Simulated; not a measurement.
BeBr2 in space group Ibam (No. 72; Br on 8j, Be on 4a), PBE in a plane-wave PAW code, all energies at zero smearing, with the estimated change up to a 700 eV cutoff added, with one set of potentials and settings (totals compare only within such a set). Cell of 6 atoms (4 Br, 2 Be): -11324.517 eV.

```csv
element,reference phase,E (eV/atom)
Br,"Cmce, 4 atoms in the cell",-2783.1821
Be,"P6_3/mmc, 2 atoms in the cell",-92.7620
```

Formation energy per atom, worked out: (-11324.517 − 4×(-2783.1821) − 2×(-92.7620))/6 = -1.044 eV/atom (-101 kJ per mol of atoms), at 0 K, without zero-point energy or fitted corrections.

Measured, for comparison: ΔH_f (eV/atom) -1.23 [room temperature; 298 K; as given in Amanda Wang, Ryan Kingsbury, Matthew McDermott et al., Scientific Reports (2021), doi:10.1038/s41598-021-94550-5] against -1.04. The calculation is for a static lattice.

The workflow started from an entry of the Crystallography Open Database (COD). Its standing as an ambient phase is unchecked. Symmetry was held in the PBE relaxation; its stability against distortions is not shown here. The volume lies over 15 % above that of the usual cell of this phase: another minimum, or an error of the functional. A crystal of weakly bound chains computed without a dispersion correction: the cell and the soft elastic constants depend strongly on that. The references are the lowest solids computed at this level, not always the standard phases.

Potentials: the later of the program's two PAW sets.
